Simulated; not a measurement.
# BSiP (triplet): PBE, BLYP, r2SCAN, B97M-V, PBE0, B3LYP over vertical spin and charge gaps, def2-QZVPP

How well do these functionals follow the top wave-function level for BSiP (triplet) over vertical spin and charge gaps?

The runs use an electronic-structure code, Gaussian basis; def2-QZVPP, all electrons in the functionals.

Plan: PBE, BLYP, r2SCAN, B97M-V, PBE0, B3LYP, at charge 0, triplet; charge 0, singlet; charge 0, quintet; charge 1, doublet; charge 1, quartet.

2 further runs of the same task are left out: 2 set aside as unsound or not needed.

**1. What is computed**

The geometry is a PBE0/def2-TZVP stationary point (not a proven minimum).

3 atoms, charge 0, spin multiplicity 3.

Atoms are counted from 1 here; the program's logs count them from 0.

Bond lengths: B1–P2 1.813 Å, B1–Si3 2.032 Å, P2–Si3 2.135 Å. Angles: P2–B1–Si3 67.2°, B1–P2–Si3 61.3°, B1–Si3–P2 51.5°.

No dispersion term is added; B97M-V holds VV10 nonlocal correlation. B3LYP takes the VWN-RPA correlation.

The geometry shown and the zero of energy belong to the point charge 0, triplet. The yardstick, UCCSD(T), and other wave-function levels (R restricted, U unrestricted, valence and pair active spaces) come from earlier runs.

**2. PBE, charge 0, triplet**

Input file in.yaml:

```yaml
crystal:
  periodic: [false, false, false]
  atoms:
    - {symbol: B, position_ang: [0.000000, -1.336957, 0.188448]}
    - {symbol: P, position_ang: [0.000000, 0.294228, 0.979363]}
    - {symbol: Si, position_ang: [0.000000, 0.190151, -1.152618]}
basis:
  gaussian: {orbitals: "def2-QZVPP.json"}
magnetization: {spin_polarized: true, initial_magnetization: 2}
hamiltonian: {xc: {name: PBE}}
output: {orbitals: {seedname: orbitals}}
```

Command:

```bash
dft run in.yaml --threads 1 --pin off --events-out ev --progress --plain --max-ram 2393MiB
```

Log (excerpt; [...] marks lines left out):

```text
Functional definition: PBE
  name "PBE"
  cite "Perdew, Burke & Ernzerhof, Phys. Rev. Lett. 77, 3865 (1996) doi:10.1103/PhysRevLett.77.3865"
  parent pbe
[...]
888 factors; their error is unknown
[...]
mean field -17830.88594989 eV, -655.2729724500 hartree, gradient 4.7e-5 eV, S^2 2.010351; 4 other end points of the search recorded, 0 dependent functions left out
reference -17830.88598523 eV, -655.2729737486 hartree; 18, 16 occupied and 179, 181 virtual orbitals, 888 factors
Total energy: -17830.88598523 eV, -655.2729737486 hartree
```

It took 20 s on 1 thread of Arm Neoverse V1, shared host; peak memory 0.41 GiB.

From the report: ⟨S²⟩ of the determinant 2.010 (pure triplet: 2.00).

**3. PBE, charge 0, singlet**

in.yaml: that of step 2 with these lines changed.

```diff
@@ -8,3 +8,3 @@
   gaussian: {orbitals: "def2-QZVPP.json"}
-magnetization: {spin_polarized: true, initial_magnetization: 2}
+magnetization: {spin_polarized: true, initial_magnetization: 0}
 hamiltonian: {xc: {name: PBE}}
```

The command is unchanged.

Log (excerpt; [...] marks lines left out):

```text
Functional definition: PBE
  name "PBE"
  cite "Perdew, Burke & Ernzerhof, Phys. Rev. Lett. 77, 3865 (1996) doi:10.1103/PhysRevLett.77.3865"
  parent pbe
[...]
888 factors; their error is unknown
[...]
mean field -17831.06145078 eV, -655.2794219887 hartree, gradient 2.3e-5 eV, S^2 0.532310; 9 other end points of the search recorded, 0 dependent functions left out
reference -17831.06148477 eV, -655.2794232377 hartree; 17, 17 occupied and 180, 180 virtual orbitals, 888 factors
Total energy: -17831.06148477 eV, -655.2794232377 hartree
```

It took 32 s on 1 thread of Arm Neoverse V1, shared host; peak memory 0.48 GiB.

From the report: ⟨S²⟩ of the determinant 0.532 (pure singlet: 0.00). The determinant is far from a pure spin state, so its energy mixes those of several spin states (harmless only where they are near-degenerate, as at dissociation).

From charge 0, triplet: -16.9 kJ/mol.

**4. PBE, charge 0, quintet**

in.yaml: that of step 3 with these lines changed.

```diff
@@ -8,3 +8,3 @@
   gaussian: {orbitals: "def2-QZVPP.json"}
-magnetization: {spin_polarized: true, initial_magnetization: 0}
+magnetization: {spin_polarized: true, initial_magnetization: 4}
 hamiltonian: {xc: {name: PBE}}
```

Launched as before.

Log (excerpt; [...] marks lines left out):

```text
Functional definition: PBE
  name "PBE"
  cite "Perdew, Burke & Ernzerhof, Phys. Rev. Lett. 77, 3865 (1996) doi:10.1103/PhysRevLett.77.3865"
  parent pbe
[...]
888 factors; their error is unknown
[...]
mean field -17828.33016520 eV, -655.1790490948 hartree, gradient 1.7e-5 eV, S^2 6.007549; 6 other end points of the search recorded, 0 dependent functions left out
reference -17828.33020251 eV, -655.1790504660 hartree; 19, 15 occupied and 178, 182 virtual orbitals, 888 factors
Total energy: -17828.33020251 eV, -655.1790504660 hartree
```

Run time: 27 s. Hardware: 1 thread of Arm Neoverse V1, shared host; peak memory 0.45 GiB.

From the report: ⟨S²⟩ of the determinant 6.008 (pure quintet: 6.00).

From charge 0, triplet: +246.6 kJ/mol.

**5. PBE, charge 1, doublet**

in.yaml: that of step 4 with these lines changed.

```diff
@@ -8,3 +8,4 @@
   gaussian: {orbitals: "def2-QZVPP.json"}
-magnetization: {spin_polarized: true, initial_magnetization: 4}
+total_charge: 1
+magnetization: {spin_polarized: true, initial_magnetization: 1}
 hamiltonian: {xc: {name: PBE}}
```

Launched as before.

Log (excerpt; [...] marks lines left out):

```text
Functional definition: PBE
  name "PBE"
  cite "Perdew, Burke & Ernzerhof, Phys. Rev. Lett. 77, 3865 (1996) doi:10.1103/PhysRevLett.77.3865"
  parent pbe
[...]
888 factors; their error is unknown
[...]
mean field -17822.62502348 eV, -654.9693890038 hartree, gradient 4.2e-5 eV, S^2 0.871800; 5 other end points of the search recorded, 0 dependent functions left out
reference -17822.62506144 eV, -654.9693903989 hartree; 17, 16 occupied and 180, 181 virtual orbitals, 888 factors
Total energy: -17822.62506144 eV, -654.9693903989 hartree
```

Run time: 26 s. Hardware: 1 thread of Arm Neoverse V1, shared host; peak memory 0.47 GiB.

From the report: ⟨S²⟩ of the determinant 0.872 (pure doublet: 0.75).

From charge 0, triplet: +797.1 kJ/mol.

**6. PBE, charge 1, quartet**

in.yaml: that of step 5 with these lines changed.

```diff
@@ -9,3 +9,3 @@
 total_charge: 1
-magnetization: {spin_polarized: true, initial_magnetization: 1}
+magnetization: {spin_polarized: true, initial_magnetization: 3}
 hamiltonian: {xc: {name: PBE}}
```

Same command.

Log (excerpt; [...] marks lines left out):

```text
Functional definition: PBE
  name "PBE"
  cite "Perdew, Burke & Ernzerhof, Phys. Rev. Lett. 77, 3865 (1996) doi:10.1103/PhysRevLett.77.3865"
  parent pbe
[...]
888 factors; their error is unknown
[...]
mean field -17821.60014933 eV, -654.9317255735 hartree, gradient 4.1e-5 eV, S^2 3.759979; 10 other end points of the search recorded, 0 dependent functions left out
reference -17821.60019108 eV, -654.9317271077 hartree; 18, 15 occupied and 179, 182 virtual orbitals, 888 factors
Total energy: -17821.60019108 eV, -654.9317271077 hartree
```

Run time: 36 s. Hardware: 1 thread of Arm Neoverse V1, shared host; peak memory 0.45 GiB.

From the report: ⟨S²⟩ of the determinant 3.760 (pure quartet: 3.75).

From charge 0, triplet: +895.9 kJ/mol.

**7. BLYP, charge 0, triplet**

in.yaml: that of step 6 with these lines changed.

```diff
@@ -8,5 +8,3 @@
   gaussian: {orbitals: "def2-QZVPP.json"}
-total_charge: 1
-magnetization: {spin_polarized: true, initial_magnetization: 3}
-hamiltonian: {xc: {name: PBE}}
-output: {orbitals: {seedname: orbitals}}
+magnetization: {spin_polarized: true, initial_magnetization: 2}
+hamiltonian: {xc: {name: BLYP}}
```

Same command.

Log (excerpt; [...] marks lines left out):

```text
Functional definition: BLYP
  name "BLYP"
  cite "Becke, Phys. Rev. A 38, 3098 (1988) doi:10.1103/PhysRevA.38.3098"
  cite "Lee, Yang & Parr, Phys. Rev. B 37, 785 (1988) doi:10.1103/PhysRevB.37.785"
[...]
888 factors; their error is unknown
[...]
mean field -17839.97250568 eV, -655.6068972161 hartree, gradient 8.9e-5 eV, S^2 2.007342; 4 other end points of the search recorded, 0 dependent functions left out
reference -17839.97276711 eV, -655.6069068234 hartree; 18, 16 occupied and 179, 181 virtual orbitals, 888 factors
Total energy: -17839.97276711 eV, -655.6069068234 hartree
```

Run time: 22 s. Hardware: 1 thread of Arm Neoverse V1, shared host; peak memory 0.41 GiB.

From the report: ⟨S²⟩ of the determinant 2.007 (pure triplet: 2.00).

**8. BLYP, charge 0, singlet**

in.yaml: that of step 7 with these lines changed.

```diff
@@ -8,3 +8,3 @@
   gaussian: {orbitals: "def2-QZVPP.json"}
-magnetization: {spin_polarized: true, initial_magnetization: 2}
+magnetization: {spin_polarized: true, initial_magnetization: 0}
 hamiltonian: {xc: {name: BLYP}}
```

The command is unchanged.

Log (excerpt; [...] marks lines left out):

```text
Functional definition: BLYP
  name "BLYP"
  cite "Becke, Phys. Rev. A 38, 3098 (1988) doi:10.1103/PhysRevA.38.3098"
  cite "Lee, Yang & Parr, Phys. Rev. B 37, 785 (1988) doi:10.1103/PhysRevB.37.785"
[...]
888 factors; their error is unknown
[...]
mean field -17840.22653468 eV, -655.6162326096 hartree, gradient 1.5e-5 eV, S^2 0.434465; 8 other end points of the search recorded, 0 dependent functions left out
reference -17840.22679435 eV, -655.6162421525 hartree; 17, 17 occupied and 180, 180 virtual orbitals, 888 factors
Total energy: -17840.22679435 eV, -655.6162421525 hartree
```

Wall time 35 s (1 thread of Arm Neoverse V1, shared host); peak memory 0.48 GiB.

From the report: ⟨S²⟩ of the determinant 0.434 (pure singlet: 0.00).

From charge 0, triplet: -24.5 kJ/mol.

**9. BLYP, charge 0, quintet**

in.yaml: that of step 8 with these lines changed.

```diff
@@ -8,3 +8,3 @@
   gaussian: {orbitals: "def2-QZVPP.json"}
-magnetization: {spin_polarized: true, initial_magnetization: 0}
+magnetization: {spin_polarized: true, initial_magnetization: 4}
 hamiltonian: {xc: {name: BLYP}}
```

Same command.

Log (excerpt; [...] marks lines left out):

```text
Functional definition: BLYP
  name "BLYP"
  cite "Becke, Phys. Rev. A 38, 3098 (1988) doi:10.1103/PhysRevA.38.3098"
  cite "Lee, Yang & Parr, Phys. Rev. B 37, 785 (1988) doi:10.1103/PhysRevB.37.785"
[...]
888 factors; their error is unknown
[...]
mean field -17837.25462288 eV, -655.5070168655 hartree, gradient 1.7e-5 eV, S^2 6.006214; 7 other end points of the search recorded, 0 dependent functions left out
reference -17837.25488306 eV, -655.5070264267 hartree; 19, 15 occupied and 178, 182 virtual orbitals, 888 factors
Total energy: -17837.25488306 eV, -655.5070264267 hartree
```

Run time: 35 s. Hardware: 1 thread of Arm Neoverse V1, shared host; peak memory 0.47 GiB.

From the report: ⟨S²⟩ of the determinant 6.006 (pure quintet: 6.00).

From charge 0, triplet: +262.2 kJ/mol.

**10. BLYP, charge 1, doublet**

in.yaml: that of step 9 with these lines changed.

```diff
@@ -8,3 +8,4 @@
   gaussian: {orbitals: "def2-QZVPP.json"}
-magnetization: {spin_polarized: true, initial_magnetization: 4}
+total_charge: 1
+magnetization: {spin_polarized: true, initial_magnetization: 1}
 hamiltonian: {xc: {name: BLYP}}
```

Launched as before.

Log (excerpt; [...] marks lines left out):

```text
Functional definition: BLYP
  name "BLYP"
  cite "Becke, Phys. Rev. A 38, 3098 (1988) doi:10.1103/PhysRevA.38.3098"
  cite "Lee, Yang & Parr, Phys. Rev. B 37, 785 (1988) doi:10.1103/PhysRevB.37.785"
[...]
888 factors; their error is unknown
[...]
mean field -17831.96613098 eV, -655.3126683727 hartree, gradient 3.2e-5 eV, S^2 0.815479; 8 other end points of the search recorded, 0 dependent functions left out
reference -17831.96640891 eV, -655.3126785866 hartree; 17, 16 occupied and 180, 181 virtual orbitals, 888 factors
Total energy: -17831.96640891 eV, -655.3126785866 hartree
```

It took 37 s on 1 thread of Arm Neoverse V1, shared host; peak memory 0.47 GiB.

From the report: ⟨S²⟩ of the determinant 0.815 (pure doublet: 0.75).

From charge 0, triplet: +772.5 kJ/mol.

**11. BLYP, charge 1, quartet**

in.yaml: that of step 10 with these lines changed.

```diff
@@ -9,3 +9,3 @@
 total_charge: 1
-magnetization: {spin_polarized: true, initial_magnetization: 1}
+magnetization: {spin_polarized: true, initial_magnetization: 3}
 hamiltonian: {xc: {name: BLYP}}
```

Same command.

Log (excerpt; [...] marks lines left out):

```text
Functional definition: BLYP
  name "BLYP"
  cite "Becke, Phys. Rev. A 38, 3098 (1988) doi:10.1103/PhysRevA.38.3098"
  cite "Lee, Yang & Parr, Phys. Rev. B 37, 785 (1988) doi:10.1103/PhysRevB.37.785"
[...]
888 factors; their error is unknown
[...]
mean field -17830.80073235 eV, -655.2698407632 hartree, gradient 3.4e-5 eV, S^2 3.756504; 10 other end points of the search recorded, 0 dependent functions left out
reference -17830.80101347 eV, -655.2698510938 hartree; 18, 15 occupied and 179, 182 virtual orbitals, 888 factors
Total energy: -17830.80101347 eV, -655.2698510938 hartree
```

It took 39 s on 1 thread of Arm Neoverse V1, shared host; peak memory 0.45 GiB.

From the report: ⟨S²⟩ of the determinant 3.757 (pure quartet: 3.75).

From charge 0, triplet: +884.9 kJ/mol.

**12. r2SCAN, charge 0, triplet**

in.yaml: that of step 11 with these lines changed.

```diff
@@ -8,4 +8,3 @@
   gaussian: {orbitals: "def2-QZVPP.json"}
-total_charge: 1
-magnetization: {spin_polarized: true, initial_magnetization: 3}
-hamiltonian: {xc: {name: BLYP}}
+magnetization: {spin_polarized: true, initial_magnetization: 2}
+hamiltonian: {xc: {name: r2SCAN}}
```

Launched as before.

Log (excerpt; [...] marks lines left out):

```text
Functional definition: r2SCAN
  name "r2SCAN"
  cite "Furness, Kaplan, Ning, Perdew & Sun, J. Phys. Chem. Lett. 11, 8208 (2020) doi:10.1021/acs.jpclett.0c02405"
  cite "Furness, Kaplan, Ning, Perdew & Sun, J. Phys. Chem. Lett. 11, 9248 (2020) doi:10.1021/acs.jpclett.0c03077"
  parent r2scan
[...]
888 factors; their error is unknown
[...]
mean field -17838.26848114 eV, -655.5442754691 hartree, gradient 4.2e-5 eV, S^2 2.018060; 1 other end points of the search recorded, 0 dependent functions left out
reference -17838.26849682 eV, -655.5442760455 hartree; 18, 16 occupied and 179, 181 virtual orbitals, 888 factors
Total energy: -17838.26849682 eV, -655.5442760455 hartree
```

Run time: 30 s. Hardware: 1 thread of Arm Neoverse V1, shared host; peak memory 0.42 GiB.

From the report: ⟨S²⟩ of the determinant 2.018 (pure triplet: 2.00).

**13. r2SCAN, charge 0, singlet**

in.yaml: that of step 12 with these lines changed.

```diff
@@ -8,3 +8,3 @@
   gaussian: {orbitals: "def2-QZVPP.json"}
-magnetization: {spin_polarized: true, initial_magnetization: 2}
+magnetization: {spin_polarized: true, initial_magnetization: 0}
 hamiltonian: {xc: {name: r2SCAN}}
```

Same command.

Log (excerpt; [...] marks lines left out):

```text
Functional definition: r2SCAN
  name "r2SCAN"
  cite "Furness, Kaplan, Ning, Perdew & Sun, J. Phys. Chem. Lett. 11, 8208 (2020) doi:10.1021/acs.jpclett.0c02405"
  cite "Furness, Kaplan, Ning, Perdew & Sun, J. Phys. Chem. Lett. 11, 9248 (2020) doi:10.1021/acs.jpclett.0c03077"
  parent r2scan
[...]
888 factors; their error is unknown
[...]
mean field -17838.35164695 eV, -655.5473317564 hartree, gradient 2.5e-5 eV, S^2 0.732910; 5 other end points of the search recorded, 0 dependent functions left out
reference -17838.35166224 eV, -655.5473323182 hartree; 17, 17 occupied and 180, 180 virtual orbitals, 888 factors
Total energy: -17838.35166224 eV, -655.5473323182 hartree
```

Run time: 80 s. Hardware: 1 thread of Arm Neoverse V1, shared host; peak memory 0.51 GiB.

From the report: ⟨S²⟩ of the determinant 0.733 (pure singlet: 0.00). The determinant is far from a pure spin state, so its energy mixes those of several spin states (harmless only where they are near-degenerate, as at dissociation).

From charge 0, triplet: -8.0 kJ/mol.

**14. r2SCAN, charge 0, quintet**

in.yaml: that of step 13 with these lines changed.

```diff
@@ -8,3 +8,3 @@
   gaussian: {orbitals: "def2-QZVPP.json"}
-magnetization: {spin_polarized: true, initial_magnetization: 0}
+magnetization: {spin_polarized: true, initial_magnetization: 4}
 hamiltonian: {xc: {name: r2SCAN}}
```

The command is unchanged.

Log (excerpt; [...] marks lines left out):

```text
Functional definition: r2SCAN
  name "r2SCAN"
  cite "Furness, Kaplan, Ning, Perdew & Sun, J. Phys. Chem. Lett. 11, 8208 (2020) doi:10.1021/acs.jpclett.0c02405"
  cite "Furness, Kaplan, Ning, Perdew & Sun, J. Phys. Chem. Lett. 11, 9248 (2020) doi:10.1021/acs.jpclett.0c03077"
  parent r2scan
[...]
888 factors; their error is unknown
[...]
mean field -17835.84933530 eV, -655.4553734993 hartree, gradient 2.1e-5 eV, S^2 6.018607; 5 other end points of the search recorded, 0 dependent functions left out
reference -17835.84935184 eV, -655.4553741071 hartree; 19, 15 occupied and 178, 182 virtual orbitals, 888 factors
Total energy: -17835.84935184 eV, -655.4553741071 hartree
```

Run time: 53 s. Hardware: 1 thread of Arm Neoverse V1, shared host; peak memory 0.46 GiB.

From the report: ⟨S²⟩ of the determinant 6.019 (pure quintet: 6.00).

From charge 0, triplet: +233.4 kJ/mol.

**15. r2SCAN, charge 1, doublet**

in.yaml: that of step 14 with these lines changed.

```diff
@@ -8,3 +8,4 @@
   gaussian: {orbitals: "def2-QZVPP.json"}
-magnetization: {spin_polarized: true, initial_magnetization: 4}
+total_charge: 1
+magnetization: {spin_polarized: true, initial_magnetization: 1}
 hamiltonian: {xc: {name: r2SCAN}}
```

The command is unchanged.

Log (excerpt; [...] marks lines left out):

```text
Functional definition: r2SCAN
  name "r2SCAN"
  cite "Furness, Kaplan, Ning, Perdew & Sun, J. Phys. Chem. Lett. 11, 8208 (2020) doi:10.1021/acs.jpclett.0c02405"
  cite "Furness, Kaplan, Ning, Perdew & Sun, J. Phys. Chem. Lett. 11, 9248 (2020) doi:10.1021/acs.jpclett.0c03077"
  parent r2scan
[...]
888 factors; their error is unknown
[...]
mean field -17829.85648119 eV, -655.2351401731 hartree, gradient 4.0e-5 eV, S^2 1.097837; 4 other end points of the search recorded, 0 dependent functions left out
reference -17829.85649632 eV, -655.2351407291 hartree; 17, 16 occupied and 180, 181 virtual orbitals, 888 factors
Total energy: -17829.85649632 eV, -655.2351407291 hartree
```

Wall time 47 s (1 thread of Arm Neoverse V1, shared host); peak memory 0.5 GiB.

From the report: ⟨S²⟩ of the determinant 1.098 (pure doublet: 0.75).

From charge 0, triplet: +811.6 kJ/mol.

**16. r2SCAN, charge 1, quartet**

in.yaml: that of step 15 with these lines changed.

```diff
@@ -9,3 +9,3 @@
 total_charge: 1
-magnetization: {spin_polarized: true, initial_magnetization: 1}
+magnetization: {spin_polarized: true, initial_magnetization: 3}
 hamiltonian: {xc: {name: r2SCAN}}
```

Launched as before.

Log (excerpt; [...] marks lines left out):

```text
Functional definition: r2SCAN
  name "r2SCAN"
  cite "Furness, Kaplan, Ning, Perdew & Sun, J. Phys. Chem. Lett. 11, 8208 (2020) doi:10.1021/acs.jpclett.0c02405"
  cite "Furness, Kaplan, Ning, Perdew & Sun, J. Phys. Chem. Lett. 11, 9248 (2020) doi:10.1021/acs.jpclett.0c03077"
  parent r2scan
[...]
888 factors; their error is unknown
[...]
mean field -17829.02096182 eV, -655.2044354025 hartree, gradient 3.7e-5 eV, S^2 3.767157; 4 other end points of the search recorded, 0 dependent functions left out
reference -17829.02097824 eV, -655.2044360057 hartree; 18, 15 occupied and 179, 182 virtual orbitals, 888 factors
Total energy: -17829.02097824 eV, -655.2044360057 hartree
```

Wall time 39 s (1 thread of Arm Neoverse V1, shared host); peak memory 0.45 GiB.

From the report: ⟨S²⟩ of the determinant 3.767 (pure quartet: 3.75).

From charge 0, triplet: +892.2 kJ/mol.

**17. B97M-V, charge 0, triplet**

in.yaml: that of step 16 with these lines changed.

```diff
@@ -8,4 +8,3 @@
   gaussian: {orbitals: "def2-QZVPP.json"}
-total_charge: 1
-magnetization: {spin_polarized: true, initial_magnetization: 3}
-hamiltonian: {xc: {name: r2SCAN}}
+magnetization: {spin_polarized: true, initial_magnetization: 2}
+hamiltonian: {xc: {name: B97M-V}}
```

Launched as before.

Log (excerpt; [...] marks lines left out):

```text
Functional definition: B97M-V
  name "B97M-V"
  cite "Mardirossian & Head-Gordon, J. Chem. Phys. 142, 074111 (2015) doi:10.1063/1.4907719"
  cite "Becke, J. Chem. Phys. 107, 8554 (1997) doi:10.1063/1.475007"
  cite "Vydrov & Van Voorhis, J. Chem. Phys. 133, 244103 (2010) doi:10.1063/1.3521275"
  # Of w^i u^j: cxij and so on, Table III.
[...]
  gx(w, u) = cx00 + cx01*u + cx02*u^2 + (cx10 + cx11*u)*w
[...]
  gos(w, u) = cos00 + cos01*u + cos03*u^3 + cos10*w + cos32*w^3*u^2
[...]
      + integral(e_c_pw_mod_opposite_spin*gos(b97_w_opposite, b97_u_opposite)) + vv10(b, c)
888 factors; their error is unknown
[...]
mean field -17835.99086853 eV, -655.4605747498 hartree, gradient 3.2e-5 eV, S^2 2.014606; 1 other end points of the search recorded, 0 dependent functions left out
reference -17835.99091971 eV, -655.4605766306 hartree; 18, 16 occupied and 179, 181 virtual orbitals, 888 factors
Total energy: -17835.99091971 eV, -655.4605766306 hartree
```

It took 38 s on 1 thread of Arm Neoverse V1, shared host; peak memory 0.48 GiB.

From the report: ⟨S²⟩ of the determinant 2.015 (pure triplet: 2.00).

**18. B97M-V, charge 0, singlet**

in.yaml: that of step 17 with these lines changed.

```diff
@@ -8,3 +8,3 @@
   gaussian: {orbitals: "def2-QZVPP.json"}
-magnetization: {spin_polarized: true, initial_magnetization: 2}
+magnetization: {spin_polarized: true, initial_magnetization: 0}
 hamiltonian: {xc: {name: B97M-V}}
```

The command is unchanged.

Log (excerpt; [...] marks lines left out):

```text
Functional definition: B97M-V
  name "B97M-V"
  cite "Mardirossian & Head-Gordon, J. Chem. Phys. 142, 074111 (2015) doi:10.1063/1.4907719"
  cite "Becke, J. Chem. Phys. 107, 8554 (1997) doi:10.1063/1.475007"
  cite "Vydrov & Van Voorhis, J. Chem. Phys. 133, 244103 (2010) doi:10.1063/1.3521275"
  # Of w^i u^j: cxij and so on, Table III.
[...]
  gx(w, u) = cx00 + cx01*u + cx02*u^2 + (cx10 + cx11*u)*w
[...]
  gos(w, u) = cos00 + cos01*u + cos03*u^3 + cos10*w + cos32*w^3*u^2
[...]
      + integral(e_c_pw_mod_opposite_spin*gos(b97_w_opposite, b97_u_opposite)) + vv10(b, c)
888 factors; their error is unknown
[...]
mean field -17836.18761406 eV, -655.4678050145 hartree, gradient 2.3e-5 eV, S^2 0.373211; 6 other end points of the search recorded, 0 dependent functions left out
reference -17836.18766325 eV, -655.4678068222 hartree; 17, 17 occupied and 180, 180 virtual orbitals, 888 factors
Total energy: -17836.18766325 eV, -655.4678068222 hartree
```

Wall time 1.7 min (1 thread of Arm Neoverse V1, shared host); peak memory 0.61 GiB.

From the report: ⟨S²⟩ of the determinant 0.373 (pure singlet: 0.00).

From charge 0, triplet: -19.0 kJ/mol.

(Continued in part 2 of 2.)
